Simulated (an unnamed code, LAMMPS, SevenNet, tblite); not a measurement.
# 2H MoS2, c axis length

Reference value: 12.294 Å (measured, 300 K, not corrected to a static lattice; as tabulated in arXiv:1605.07067).

| level (code) | value (Å) |
|---|---|
| REBO MoS.rebomos (LAMMPS) | 12.173 |
| IPEA1-xTB (tblite) | 10.978 |
| SevenNet-0 | 14.267 |
| PBE (unnamed code) | 14.797 |
| PBE-D3(BJ) (unnamed code) | [?] |
| r²SCAN-D4 (unnamed code) | [?] |
| PBE0-D4 (unnamed code) | 12.132 |

**Question.** Fill in the missing entries.

**Answer.** 
- PBE-D3(BJ) (unnamed code), value (Å): 12.090
- r²SCAN-D4 (unnamed code), value (Å): 12.489

Differences against the reference: REBO MoS.rebomos -0.98 %, IPEA1-xTB -10.7 %, SevenNet-0 +16.0 %, PBE +20 %, PBE-D3(BJ) -1.66 %, r²SCAN-D4 +1.59 %, PBE0-D4 -1.32 %.

The reference is not for a static lattice or low temperature, so close values are not ranked against it. Off by more than 1.75 %, or 2.45 % on the side where a correction would as a rule narrow the miss (bounds picked here): PBE (+20 %), SevenNet-0 (+16.0 %), IPEA1-xTB (-10.7 %).

The reference isn't brought to a static lattice, while the calculations are for one, so the differences are not the levels' errors alone. The crystal itself was run without spin with PBE, PBE-D3(BJ); a magnetic state was not tried in these runs. IPEA1-xTB: the stacking is the same as at the other levels, but the layers sit too close together. IPEA1-xTB: this parameter set was refitted to ionisation energies, not structures. IPEA1-xTB: the run uses a supercell at the zone centre in place of a k mesh. PBE: for a layered or molecular solid the relaxed cell lies over 5 % above the published volume, where the minimum can be shallow. PBE: the cell comes from a level without a dispersion term, which matters for the spacing of layers, chains or molecules. Cutoffs and k meshes differ between the levels. The unnamed code's density-functional and Hartree–Fock values are scalar-relativistic unless marked +SOC, with PAW data made under PBE.

Empirical potentials (REBO MoS.rebomos) are fitted to chosen data: where that held the value shown, agreement is built in, and what lay outside the fit can be far off. Machine-learned potentials (SevenNet-0) are trained on DFT data: a solid inside that data is no test of them.

Differences are worked out from the printed values.
